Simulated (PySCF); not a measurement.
# isobutyric acid (C4H8O2): geometry, NMR shifts and spin-spin couplings

Aim: predict the NMR shifts and spin-spin couplings of isobutyric acid (C4H8O2) (`CC(C)C(=O)O`).

Computed with PySCF 2.14.0, with density-fitted response routines of our own, on a single molecule in the gas phase. Atoms are numbered from 0 throughout.

### 1 The molecule as given

14 atoms, charge 0, multiplicity 1; geometry from: MMFF94s.

Bonds of the start (Å): C0–C1 1.53, C1–C2 1.52, C1–C3 1.51, C3–O4 1.22, C3–O5 1.35, C0–H6 1.09, C0–H7 1.10, C0–H8 1.10, C1–H9 1.10, C2–H10 1.10, C2–H11 1.09, C2–H12 1.10, O5–H13 0.98.

### 2 Relaxing the molecule at PBE0-D3(BJ)/def2-SVP

The job: settings as JSON, then the geometry in Å.

```
{"job": {"xc": "PBE0", "basis": "def2-SVP", "d3": "d3bj", "grid": 1, "kind": "geom"}, "charge": 0, "multiplicity": 1}
C     -0.466053     1.455004     0.258175
C     -0.228459     0.128712    -0.458756
C     -0.997188    -1.000220     0.217577
C      1.246588    -0.200736    -0.493449
O      2.131837     0.298734     0.179827
O      1.536527    -1.161246    -1.393864
H     -1.527385     1.723675     0.238240
H     -0.147006     1.407150     1.305364
H      0.096505     2.263322    -0.221771
H     -0.569094     0.241417    -1.495297
H     -0.861441    -1.945353    -0.319154
H     -2.069584    -0.781028     0.245683
H     -0.652138    -1.155110     1.245997
H      2.506891    -1.274322    -1.313550
```

**Question.** This job is followed by: GIAO PBE0/pcSseg-1 NMR shielding, non-relativistic, gas phase; B3LYP/pcJ-1 indirect spin-spin coupling, non-relativistic, gas phase. What will the session give for the following? point group; rotational constants (main isotopes); 13C shifts against TMS (PBE0/pcSseg-1, means over atoms taken as alike); 1H shifts against TMS (PBE0/pcSseg-1, means over atoms taken as alike); 17O shifts against H2O (PBE0/pcSseg-1); largest coupling of the table (B3LYP/pcJ-1).

As calculated:

```
                                                               quantity                                                                   value
                                                            point group                                                                      C1
                                   rotational constants (main isotopes)                                                    4.94, 3.22, 2.18 GHz
13C shifts against TMS (PBE0/pcSseg-1, means over atoms taken as alike)                                                   180.0, 34.0, 20.0 ppm
 1H shifts against TMS (PBE0/pcSseg-1, means over atoms taken as alike)                                                    5.59, 2.26, 1.18 ppm
                                 17O shifts against H2O (PBE0/pcSseg-1)                                                        435.2, 210.0 ppm
                               measured, and computed on the same scale  C1 δ 34.1, 34.0; C0 δ 18.8, 20.0; H9 δ 2.56, 2.26; H6 δ 1.21, 1.18 ppm
                            largest coupling of the table (B3LYP/pcJ-1)                                                 1J(C,H) C0–H6, 134.8 Hz
```

**Reading.** Over 4 steps the energy fell by 0.046 eV; of the close pairs, C3–O4 changed most, 1.219 to 1.203 Å. At PBE0/pcSseg-1: The largest span, 633 ppm, is at O4, where the paramagnetic term is -503 ppm. Against the measured 13C shifts the unscaled results are off by 0.7 ppm on average (signed mean +0.5, 2 signals). 2 measured 1H shifts can be compared: mean absolute error 0.17 ppm, mean signed error -0.17 ppm. Vibration, temperature and solvent are missing from the calculation, and it holds one conformer, so part of the miss against the measured shifts is not the functional's. In the run at B3LYP/pcJ-1, the largest coupling of the table is C0–H6 (mean over like pairs), 134.8 Hz, of which the Fermi-contact term gives 133.1 Hz. Couplings across rotatable bonds belong to this one conformer; where others are populated, the observed values are averages. The acid proton is that of the lone molecule; in solution hydrogen bonds move it to about 10 to 13 ppm.

**Sources of the measured values.**

From Pretsch, Buehlmann, Badertscher, Structure Determination of Organic Compounds, 4th ed. (2009), for a solution: 13C shift of C1 against TMS 34.1 ppm; 13C shift of C0, C2 against TMS 18.8 ppm; 1H shift of H9 against TMS 2.56 ppm; 1H shift of H6, H7, H8, H10, H11, H12 against TMS 1.21 ppm.

Wall times with 14 atoms in the input: PBE0/pcSseg-1 NMR shielding, 9.5 s; B3LYP/pcJ-1 indirect spin-spin coupling, 20 s; PBE0-D3(BJ)/def2-SVP geometry optimisation, 20 s. They ran on one thread (processor not recorded). This isn't a like-for-like benchmark.
